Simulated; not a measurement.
**Computed properties of Ga$_{2}$Se$_{3}$**

Ga$_{2}$Se$_{3}$:
```
Ga2Se3
1.0
    3.40251     5.99158     0.00000
   -3.40251     5.99158     0.00000
   -2.15735     0.00000     6.41320
Ga Se
4 6
Cartesian
 -0.87438   2.98673   3.23913
  0.20429   8.99643   0.03253
 -1.08694   7.01466   3.21339
 -0.00827   4.96849   0.00679
 -0.80570   6.92279   5.68672
  0.27297   5.06037   2.48012
 -3.28028   7.02513   2.32452
 -4.35896   4.95802   5.53113
  0.13294   9.07912   2.51576
 -0.94573   2.90403   5.72236
```

Space group Cc (No. 9); conventional cell a = 6.8050 Å, b = 11.9832 Å, c = 6.7663 Å, α = γ = 90.00°, β = 108.59°.

Method: PBE in a plane-wave PAW code. The cell and atoms are relaxed at this level. Other levels are named where they apply.

Cell and energy:

```
Item                                                           Value
-----------------------------------------------------  -------------
Volume per atom                                             26.15 Å³
Density                                                   4.78 g/cm³
Formation energy from the elements (no fitted shifts)  -0.59 eV/atom
```

Electronic structure:

```
Quantity                           Result
-----------------------  ----------------
Band gap                 1.04 eV (direct)
Valence-band maximum                 at Γ
Conduction-band minimum              at Γ
```

Measured values beside these (the calculation is for a static lattice, so differences also hold thermal and zero-point effects unless the basis says static lattice):

```tsv
quantity	measured	PBE	basis and source
gap (eV)	2.05	1.04 (no spin–orbit coupling)	compiled measured gap; kind and temperature not stated; temperature not stated; as given in Manish Kothakonda, Aaron D. Kaplan, Eric B. Isaacs et al., ACS Materials Au (2022), arXiv:2208.02841
```

The workflow started from a Materials Project entry (that database holds measured and hypothetical structures alike); the Crystallography Open Database files this formula in space group No. 9, but the cells were not matched. Whether it is the stable phase at ambient conditions was not checked. The cell was relaxed with PBE under the symmetry of its start; whether a distortion lowers the energy is not shown. The references are the lowest solids computed at this level, not always the standard phases. Spin–orbit coupling is left out wherever it is not named.

Potentials: the later of the program's two PAW sets.
